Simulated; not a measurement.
## CsPbCl₃: computed property card

CsPbCl3:
```yaml
crystal:
  lattice:
    - [5.70620, 0.00000, 0.00000]
    - [0.00000, 5.70620, 0.00000]
    - [0.00000, 0.00000, 5.70620]
  atoms:
    - { symbol: Cs, position: [0.00000, 0.00000, 0.00000] }
    - { symbol: Pb, position: [0.50000, 0.50000, 0.50000] }
    - { symbol: Cl, position: [0.00000, 0.50000, 0.50000] }
    - { symbol: Cl, position: [0.50000, 0.50000, 0.00000] }
    - { symbol: Cl, position: [0.50000, 0.00000, 0.50000] }
```

Space group Pm-3m (No. 221), cubic perovskite; conventional cell a = 5.706 Å, b = 5.706 Å, c = 5.706 Å, α = 90.00°, β = 90.00°, γ = 90.00°.

Method: DFT-HSE06 with PAW potentials. Structure relaxed to zero pressure with the same functional. Other levels are named where they apply.

**Cell and energy**

* **Volume per atom**: 37.16 Å³
* **Density**: 3.99 g/cm³

**Electronic structure**

- Band gap: 2.86 eV (direct)
- Valence-band maximum: at R
- Conduction-band minimum: at R
- Gap with spin–orbit coupling: 1.54 eV (at the special points and the edges found without it)

**Mechanics**

- Bulk modulus (Birch–Murnaghan fit) = 23.2 GPa
- Pressure derivative B′ = 4.7

**Charges**

* **Bader charges**: Cs +0.91, Pb +1.36, Cl -0.76 e

Measured values beside these (the calculation is for a static lattice, so differences also hold thermal and zero-point effects unless the basis says static lattice):

| quantity | measured | HSE06 | basis and source |
|---|---|---|---|
| a (Å) | 5.605 | 5.706 | high temperature; as given in Roberto L. Moreira, Anderson Dias, Journal of Physics and Chemistry of Solids (2007), arXiv:cond-mat/0703451 |

This is a known high-temperature phase of the composition, computed here at zero pressure and temperature. Symmetry was held in the HSE06 relaxation; whether a distortion lowers the energy is not shown. The hybrid was solved on a coarse mesh, the path and, where they were found, the r²SCAN edge points; its band edges are the extreme levels among these. Spin–orbit coupling is left out wherever it is not named.

Potentials: the later of the program's two PAW sets.
